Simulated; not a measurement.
Task: KNbO3 (cubic perovskite, Pm-3m) is relaxed with plane-wave PAW PBE. What lattice parameters of the conventional cell result?

Result: a = 4.026 Å.

Task: Is it a metal or does it have a gap at this level?

Result: A gap of 1.53 eV, indirect.

Measured, for comparison: a (Å) 4.020 [high temperature; as given in Yubo Zhang, Jianwei Sun, John P. Perdew et al., Physical review. B. (2017), arXiv:1702.04817] against 4.026. The calculation is for a static lattice.

This is a known high-temperature phase of the composition, computed here at zero pressure and temperature. Symmetry was held in the PBE relaxation; its stability against distortions is not shown here. The run is not spin-polarised. Scalar-relativistic: spin–orbit coupling is off unless named, which matters more the heavier the elements.

Potentials: the later of the program's two PAW sets.
